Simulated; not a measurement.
Diatomic NO, multiplicity 2 (the spin of the measured ground state).

Seven points along R, fitted to fifth degree in 1/R; most abundant isotopes. In def2 and cc sets the state is the lowest found near the PBE0 minimum, followed along R.

Frozen-core correlation.

The values were computed with Gaussian orbitals.

Quantity: ω_e, from seven points a level.

Costs are ratios of core time to PBE/def2-TZVPP (roughly 5 s), for whole runs (searches for the state included, and forces where a run took them) on one shared machine, so rough; each error counts from the measured 1904.1 cm⁻¹ [Irikura, J. Phys. Chem. Ref. Data 36, 389 (2007)].

```tsv
level	basis functions	cost
SVWN5/def2-TZVPP	62	×0.9
PBE/def2-TZVPP	62	×1
B3LYP/def2-TZVPP	62	×1
PBE0/def2-TZVPP	62	×1
BHLYP/def2-TZVPP	62	×1
CAM-B3LYP/def2-TZVPP	62	×1
B2PLYP/def2-TZVPP	62	×2
r2SCAN/def2-TZVPP	62	×2
B97M-V/def2-TZVPP	62	×2
wB97M-V/def2-TZVPP	62	×2
wB97X-V/def2-TZVPP	62	×2
```

Each error (cm⁻¹): SVWN5/def2-TZVPP 50; PBE/def2-TZVPP -12; B3LYP/def2-TZVPP 73; PBE0/def2-TZVPP 127; BHLYP/def2-TZVPP 214; CAM-B3LYP/def2-TZVPP 129; B2PLYP/def2-TZVPP -7; r2SCAN/def2-TZVPP 55; B97M-V/def2-TZVPP 88; wB97M-V/def2-TZVPP 123; wB97X-V/def2-TZVPP 132.
